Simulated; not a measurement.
# C₅H₄: single points with varied inputs

Aim: run C₅H₄ under a spread of inputs, and see what each costs and gives.

Computed with an electronic-structure code, Gaussian basis. Level: the settings change from run to run.

## 1. The relaxed structure

The geometry comes from an earlier relaxation with PBE0-D4 in a triple-zeta def2 set; it is a stationary point, not always the lowest conformer.

SMILES `C=C=C1C=C1`, 9 atoms, charge 0, spin multiplicity 1.

Atoms are counted from 1 here; the program's logs count them from 0.

Bond lengths: C1–C2 1.306 Å, C1–H6 1.088 Å, C1–H7 1.088 Å, C2–C3 1.288 Å, C3–C4 1.447 Å, C3–C5 1.447 Å, C4–C5 1.305 Å, C4–H8 1.078 Å, C5–H9 1.078 Å. Angles: C2–C1–H6 121.8°, C2–C1–H7 121.8°, H6–C1–H7 116.4°, C1–C2–C3 180.0°, C2–C3–C4 153.2°, C2–C3–C5 153.2°, C4–C3–C5 53.6°, C3–C4–C5 63.2°, C3–C4–H8 147.5°, C5–C4–H8 149.3°, C3–C5–C4 63.2°, C3–C5–H9 147.5°, C4–C5–H9 149.3°.

Geometry (Å):

```
C     0.20953    1.28660   -1.71523
C     0.08857    0.50349   -0.67753
C    -0.03089   -0.26870    0.34683
C    -0.32021   -1.53583    0.98224
C     0.01939   -0.54874    1.76530
H    -0.62588    1.87301   -2.09130
H     1.15124    1.38767   -2.25023
H    -0.61248   -2.56634    0.86401
H     0.20932   -0.17747    2.75901
```

## 2. PBE0-DH/def2-TZVPD

This run has charge +1, multiplicity 2, high accuracy.

in.yaml

```yaml
crystal:
  periodic: [false, false, false]
  atoms:
    - {symbol: C, position_ang: [0.209531, 1.286604, -1.715230]}
    - {symbol: C, position_ang: [0.088568, 0.503489, -0.677528]}
    - {symbol: C, position_ang: [-0.030888, -0.268699, 0.346830]}
    - {symbol: C, position_ang: [-0.320211, -1.535826, 0.982236]}
    - {symbol: C, position_ang: [0.019393, -0.548738, 1.765303]}
    - {symbol: H, position_ang: [-0.625881, 1.873011, -2.091303]}
    - {symbol: H, position_ang: [1.151242, 1.387670, -2.250227]}
    - {symbol: H, position_ang: [-0.612476, -2.566342, 0.864007]}
    - {symbol: H, position_ang: [0.209324, -0.177470, 2.759010]}
basis:
  gaussian: {orbitals: def2-TZVPD}
total_charge: 1
magnetization: {spin_polarized: true, initial_magnetization: 1}
hamiltonian: {xc: {name: PBE0-DH}}
accuracy: high
```

Launch:

```console
dft run in.yaml --threads 2 --pin off --events-out ev --progress --plain --max-ram 4352MiB
```

The program printed:

```text
Functional definition: PBE0-DH
  name "PBE0-DH"
  cite "Brémond & Adamo, J. Chem. Phys. 135, 024106 (2011) doi:10.1063/1.3604569"
  cite "Perdew, Burke & Ernzerhof, Phys. Rev. Lett. 77, 3865 (1996) doi:10.1103/PhysRevLett.77.3865"
  parameter a = 1/2
  parameter c = 1/8
  exchange = (1 - a)*pbe_x + a*exact_x
  correlation = (1 - c)*pbe_c + c*(mp2_os + mp2_ss)
3493 factors; integrals over basis functions are off by at most 3.6e-9 eV
mean field evaluation 1: about -5223.4943 eV, gradient 3.6e1 eV
mean field evaluation 2: about -5223.5986 eV, gradient 3.6e1 eV
mean field evaluation 4: about -5229.5850 eV, gradient 5.7e0 eV
mean field evaluation 8: about -5229.7547 eV, gradient 4.5e-1 eV
mean field evaluation 16: about -5229.7608 eV, gradient 8.7e-3 eV
mean field evaluation 32: about -5229.7608 eV, gradient 3.3e-7 eV
mean field -5229.76076014 eV, -192.1901630761 hartree, gradient 4.3e-8 eV, S^2 0.766105; 2 other end points of the search recorded, 0 dependent functions left out
5 core orbitals not correlated: weight in the atoms' cores, before any rotation towards them, 1.000 or more for the frozen orbitals, at most 0.000 for the correlated occupied ones
reference -5229.76076209 eV, -192.1901631476 hartree; 12, 11 occupied and 204, 205 virtual orbitals, 3493 factors
second order -23.89824624 eV of doubles, -0.00000000 eV of singles
Total energy: -5232.74804287 eV, -192.2999436914 hartree
```

Wall time 41 s (2 threads of Intel Xeon 6975P-C, shared host); peak memory 1.5 GiB.

⟨S²⟩ 0.766.

## 3. BLYP/def2-TZVPP

Options: a point charge of 2.00 e beside it, D3(BJ) with three-body dispersion.

Changes to in.yaml since step 2:

```diff
@@ -13,6 +13,4 @@
 basis:
-  gaussian: {orbitals: def2-TZVPD}
-total_charge: 1
-magnetization: {spin_polarized: true, initial_magnetization: 1}
-hamiltonian: {xc: {name: PBE0-DH}}
-accuracy: high
+  gaussian: {orbitals: def2-TZVPP, point_charges: [{charge: 2.00, position_ang: [4.343, 0.896, -0.611]}]}
+hamiltonian: {xc: {name: BLYP}, dispersion: d3bjatm}
+output: {forces: true}
```

Launched as before.

The program printed (excerpt; [...] marks lines left out):

```text
Functional definition: BLYP
  name "BLYP"
  cite "Becke, Phys. Rev. A 38, 3098 (1988) doi:10.1103/PhysRevA.38.3098"
  cite "Lee, Yang & Parr, Phys. Rev. B 37, 785 (1988) doi:10.1103/PhysRevB.37.785"
[...]
1136 factors; their error is unknown
[...]
mean field -5246.11358225 eV, -192.7911182043 hartree, gradient 7.4e-5 eV, S^2 0.000000; 0 other end points of the search recorded, 0 dependent functions left out
[...]
reference -5246.11391235 eV, -192.7911303353 hartree; 17, 17 occupied and 194, 194 virtual orbitals, 1136 factors
Total energy: -5246.46297107 eV, -192.8039580065 hartree
Atom 0 at     0.209531     1.286604    -1.715230 Å, force    -0.220465     0.400172    -0.108665 eV/Å
Atom 1 at     0.088568     0.503489    -0.677528 Å, force     0.667274    -0.040844     0.000007 eV/Å
Atom 2 at    -0.030888    -0.268699     0.346830 Å, force     0.060235    -0.127111     0.139058 eV/Å
Atom 3 at    -0.320211    -1.535826     0.982236 Å, force    -0.167481    -0.665663    -0.111906 eV/Å
Atom 4 at     0.019393    -0.548738     1.765303 Å, force     0.134350     0.276023     0.638190 eV/Å
Atom 5 at    -0.625881     1.873011    -2.091303 Å, force     0.018495     0.124740    -0.197898 eV/Å
Atom 6 at     1.151242     1.387670    -2.250227 Å, force     0.274151     0.107258    -0.430396 eV/Å
Atom 7 at    -0.612476    -2.566342     0.864007 Å, force    -0.130970    -0.150218    -0.043443 eV/Å
Atom 8 at     0.209324    -0.177470     2.759010 Å, force    -0.089350     0.065645     0.202652 eV/Å
Dipole moment:    -0.533241    -0.500414     0.583569 e Å
```

Wall time 1.8 s (2 threads of Intel Xeon 6975P-C, shared host).

Largest force 0.708 eV/Å, dipole 4.49 D.

## 4. BLYP/pcseg-2

This run has unrestricted orbitals, D3(BJ) dispersion.

Changes to in.yaml since step 3:

```diff
@@ -13,4 +13,4 @@
 basis:
-  gaussian: {orbitals: def2-TZVPP, point_charges: [{charge: 2.00, position_ang: [4.343, 0.896, -0.611]}]}
-hamiltonian: {xc: {name: BLYP}, dispersion: d3bjatm}
-output: {forces: true}
+  gaussian: {orbitals: pcseg-2}
+magnetization: {spin_polarized: true, initial_magnetization: 0}
+hamiltonian: {xc: {name: BLYP}, dispersion: d3bj}
```

The command is unchanged.

The program printed:

```text
Functional definition: BLYP
  name "BLYP"
  cite "Becke, Phys. Rev. A 38, 3098 (1988) doi:10.1103/PhysRevA.38.3098"
  cite "Lee, Yang & Parr, Phys. Rev. B 37, 785 (1988) doi:10.1103/PhysRevB.37.785"
  parameter beta = 0.0042
  parameter a = 0.04918
  parameter b = 0.132
  parameter c = 0.2533
  parameter d = 0.349
  exchange = b88_x(beta = beta)
  correlation = lyp_c(a = a, b = b, c = c, d = d)
1008 factors; their error is unknown
mean field evaluation 1: about -5231.4925 eV, gradient 5.2e1 eV
mean field evaluation 2: about -5211.9566 eV, gradient 7.7e1 eV
mean field evaluation 4: about -5244.7857 eV, gradient 1.2e1 eV
mean field evaluation 8: about -5245.5211 eV, gradient 1.1e-1 eV
mean field evaluation 16: about -5245.4538 eV, gradient 5.0e-4 eV
mean field -5245.45383197 eV, -192.7668728286 hartree, gradient 5.1e-5 eV, S^2 0.000000; 0 other end points of the search recorded, 0 dependent functions left out
reference -5245.45420191 eV, -192.7668864235 hartree; 17, 17 occupied and 189, 189 virtual orbitals, 1008 factors
Total energy: -5245.80323141 eV, -192.7797130211 hartree
```

It took 2.7 s on 2 threads of Intel Xeon 6975P-C, shared host.

⟨S²⟩ 0.000.

## 5. wB97X/ANO-RCC-VTZP

This run has a point charge of -1.00 e beside it.

Changes to in.yaml since step 4:

```diff
@@ -13,4 +13,4 @@
 basis:
-  gaussian: {orbitals: pcseg-2}
-magnetization: {spin_polarized: true, initial_magnetization: 0}
-hamiltonian: {xc: {name: BLYP}, dispersion: d3bj}
+  gaussian: {orbitals: ANO-RCC-VTZP, point_charges: [{charge: -1.00, position_ang: [4.748, 0.116, -0.978]}]}
+hamiltonian: {xc: {name: wB97X}}
+output: {forces: true}
```

Launched as before.

The program printed (excerpt; [...] marks lines left out):

```text
Functional definition: wB97X
  name "wB97X"
  cite "Chai & Head-Gordon, J. Chem. Phys. 128, 084106 (2008) doi:10.1063/1.2834918"
  cite "Becke, J. Chem. Phys. 107, 8554 (1997) doi:10.1063/1.475007"
[...]
  # The coefficients of nought are those of the uniform gas.
[...]
      + exact_x_lr(omega)
[...]
      + integral(e_c_pw_opposite_spin*poly(b97_u_opposite, 1, cos1, cos2, cos3, cos4))
1267 factors; their error is unknown
350 factors; integrals over basis functions are off by at most 1.3e-5 eV
[...]
mean field -5247.86925546 eV, -192.8556380048 hartree, gradient 5.4e-5 eV, S^2 0.000000; 0 other end points of the search recorded, 0 dependent functions left out
[...]
reference -5247.86920611 eV, -192.8556361910 hartree; 17, 17 occupied and 189, 189 virtual orbitals, 1267 factors
Total energy: -5247.86920611 eV, -192.8556361910 hartree
Relativity: scalar
Atom 0 at     0.209531     1.286604    -1.715230 Å, force     0.112880     0.004145    -0.106737 eV/Å
Atom 1 at     0.088568     0.503489    -0.677528 Å, force    -0.156150     0.028942     0.018734 eV/Å
Atom 2 at    -0.030888    -0.268699     0.346830 Å, force    -0.005200     0.120357    -0.141941 eV/Å
Atom 3 at    -0.320211    -1.535826     0.982236 Å, force    -0.003615     0.048563     0.104566 eV/Å
Atom 4 at     0.019393    -0.548738     1.765303 Å, force    -0.045661    -0.105312    -0.021301 eV/Å
Atom 5 at    -0.625881     1.873011    -2.091303 Å, force    -0.020454    -0.050596     0.080015 eV/Å
Atom 6 at     1.151242     1.387670    -2.250227 Å, force    -0.007888    -0.080844     0.158643 eV/Å
Atom 7 at    -0.612476    -2.566342     0.864007 Å, force     0.074334     0.083845     0.017196 eV/Å
Atom 8 at     0.209324    -0.177470     2.759010 Å, force     0.036781    -0.047936    -0.106718 eV/Å
Dipole moment:     0.149413    -0.251564     0.308492 e Å
```

Wall time 14 s (2 threads of Intel Xeon 6975P-C, shared host); peak memory 0.74 GiB.

Largest force 0.186 eV/Å, dipole 2.04 D.

## 6. wB97X/def2-SVPD

Set apart from the defaults: atoms shaken by 0.08 Å.

in.yaml

```yaml
crystal:
  periodic: [false, false, false]
  atoms:
    - {symbol: C, position_ang: [0.172424, 1.351939, -1.851473]}
    - {symbol: C, position_ang: [-0.050414, 0.516387, -0.729919]}
    - {symbol: C, position_ang: [0.098110, -0.281208, 0.322937]}
    - {symbol: C, position_ang: [-0.275777, -1.629597, 0.915263]}
    - {symbol: C, position_ang: [0.006732, -0.509358, 1.610453]}
    - {symbol: H, position_ang: [-0.632173, 1.991063, -1.965729]}
    - {symbol: H, position_ang: [1.317773, 1.363003, -2.317152]}
    - {symbol: H, position_ang: [-0.572961, -2.474881, 0.765526]}
    - {symbol: H, position_ang: [0.197034, -0.168884, 2.779994]}
basis:
  gaussian: {orbitals: def2-SVPD}
hamiltonian: {xc: {name: wB97X}}
```

Launched as before.

The program printed (excerpt; [...] marks lines left out):

```text
Functional definition: wB97X
  name "wB97X"
  cite "Chai & Head-Gordon, J. Chem. Phys. 128, 084106 (2008) doi:10.1063/1.2834918"
  cite "Becke, J. Chem. Phys. 107, 8554 (1997) doi:10.1063/1.475007"
[...]
  # The coefficients of nought are those of the uniform gas.
[...]
      + exact_x_lr(omega)
[...]
      + integral(e_c_pw_opposite_spin*poly(b97_u_opposite, 1, cos1, cos2, cos3, cos4))
1101 factors; their error is unknown
421 factors; integrals over basis functions are off by at most 7.6e-6 eV
[...]
mean field -5237.57853689 eV, -192.4774610724 hartree, gradient 6.4e-5 eV, S^2 0.000000; 0 other end points of the search recorded, 0 dependent functions left out
reference -5237.57849726 eV, -192.4774596161 hartree; 17, 17 occupied and 115, 115 virtual orbitals, 1101 factors
Total energy: -5237.57849726 eV, -192.4774596161 hartree
```

Run time: 2.9 s. Hardware: 2 threads of Intel Xeon 6975P-C, shared host.

(Part 1 of 2 ends here.)
